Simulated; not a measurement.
Molecule: C4H6, charge 0, multiplicity 1. SMILES: C=C1CC1
Geometry: optimised at B3LYP-D3(BJ)/def2-TZVP.

Wanted: enthalpy of formation at 298 K, in kcal/mol. Conventions: open shells spin-unrestricted; LANL2DZ all-electron up to Ne; spin-orbit terms left out; dispersion terms only where a functional's name holds one; non-relativistic. Ab initio and DFT rows: single points at B3LYP-D3(BJ) geometries, with unscaled harmonic terms from B3LYP/6-31G* at its own minima, enthalpies of formation by atomisation with measured atoms.

```
species  coefficient  E at B3LYP/LANL2DZ, Eh  E at B3LYP/def2-TZVPD, Eh  H(298 K) - E, kcal/mol
-------  -----------  -------------------------------  ----------------------------------  ----------------------
C=C1CC1           +1                       -155.93248                          -156.02596                   56.93
C atom            -4                        -37.85342                           -37.85953                       -
H atom            -6                         -0.49891                            -0.50215                       -
```

The atoms take no thermal term, since their enthalpies of formation at 0 K are used: the result is the sum of coefficient times E, plus the molecule's thermal term, plus number times (enthalpy of formation minus H(298) - H(0)) over the atoms. Measured values of the atoms (G2/97 table in ASE), kcal/mol:

```
atom  number  enthalpy of formation of the gas at 0 K  H(298) - H(0) of the element's standard state
----  ------  ---------------------------------------  ---------------------------------------------
C          4                                   169.98                                           0.25
H          6                                    51.63                                           1.01
```

Measured values: G2/97 table in ASE (Curtiss et al.); they hold spin-orbit and core effects, anharmonicity.  Value to compare with, the measured value: 47.9 kcal/mol. 1 Eh = 627.5095 kcal/mol.

**Question.** Work the quantity out at each level, and compare with the measured value.

**Answer.** 
- B3LYP/LANL2DZ: the sum of coefficient times E is -1.52534 Eh, or -957.17 kcal/mol; the thermal terms add 56.93; the atoms' measured terms add 982.64. Result: 82.4 kcal/mol. Its error against the measured value is 34.5 kcal/mol.
- B3LYP/def2-TZVPD: the sum of coefficient times E is -1.57494 Eh, or -988.29 kcal/mol; the thermal terms add 56.93; the atoms' measured terms add 982.64. Result: 51.3 kcal/mol. Its error against the measured value is 3.4 kcal/mol.
